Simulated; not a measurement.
In the unnamed program at the r²SCAN+D4 level (PAW), Ru in the hcp (Mg type) structure (P6_3/mmc) relaxes to a = 2.699 Å, c = 4.257 Å. Ru has 12 nearest neighbours from 2.64 Å (anticuboctahedral).

Electronic character: metallic (no gap).

Measured, for comparison: V (Å³/atom) 13.45 [static lattice; 0 K; as given in K. Lejaeghere, V. Van Speybroeck, G. Van Oost et al., Critical reviews in solid state and materials sciences (2013), arXiv:1204.2733] against 13.42. The calculation is for a static lattice.

The cell was relaxed with r²SCAN+D4 under the symmetry of its start. The run is not spin-polarised. The pairwise dispersion correction was not fitted to metals. Axis ratios of metals converge slowly with the k-mesh, so a and c are less sure than the volume. Scalar-relativistic: spin–orbit coupling is off unless named, which matters more the heavier the elements.

Potentials: the later of the program's two PAW sets.
